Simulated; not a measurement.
With r²SCAN (plane waves, PAW), ZnAu in the CsCl type structure (Pm-3m) relaxes to a = 3.149 Å. Against the elements it lies at -0.22 eV/atom, with no fitted shifts.

Electronic character: metallic (no gap). Gap from r²SCAN with spin–orbit coupling: none (metallic).

An equation-of-state fit gives a bulk modulus of 135 GPa. The relaxed-ion elastic constants in GPa are C11 = 143, C12 = 131, C44 = 52.5. The elastic constants imply a Debye temperature near 175 K. The highest mode at Γ lies at 136 cm^-1. Bader charges are Au -0.62, Zn +0.62 e.

Measured, for comparison: B₀ (GPa) 131 [temperature not stated; as given in Niraj K. Nepal, Santosh Adhikari, Bimal Neupane et al., Physical review. B. (2020), arXiv:2007.11150] against 135; ΔH_f (eV/atom) -0.23 [temperature not stated; as given in Niraj K. Nepal, Santosh Adhikari, Bimal Neupane et al., Physical review. B. (2020), arXiv:2007.11150] against -0.22. The calculation is for a static lattice.

The r²SCAN relaxation kept the symmetry of its start; of distortions, only those at the zone centre were tested. As this level gives no gap, shear constants depend on the k-mesh and smearing (Fermi–Dirac, 0.1 eV here). As this level gives no gap, phonon frequencies hold no LO–TO term and depend on the k-mesh and smearing (Fermi–Dirac, 0.1 eV here). The elemental references are fcc Au and hcp Zn, computed at this level. Scalar-relativistic: spin–orbit coupling is off unless named, which matters more the heavier the elements.

Potentials: the later of the program's two PAW sets.
